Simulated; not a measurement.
Q: CoSi2 (fluorite or antifluorite type, Fm-3m) is relaxed with PBE in a plane-wave PAW code. What lattice parameters of the conventional cell result?

A: a = 5.360 Å.

Q: Is it a metal or does it have a gap at this level?

A: No gap at this level.

Measured, for comparison: a (Å) 5.365 [room temperature; as given in Ganesh Hegde, R. Chris Bowen, Applied Physics Letters (2014), arXiv:1405.1317] against 5.360. The calculation is for a static lattice.

The cell was relaxed with PBE under the symmetry of its start. The workflow began spin-polarised and lost its moments.

Potentials: the later of the program's two PAW sets.
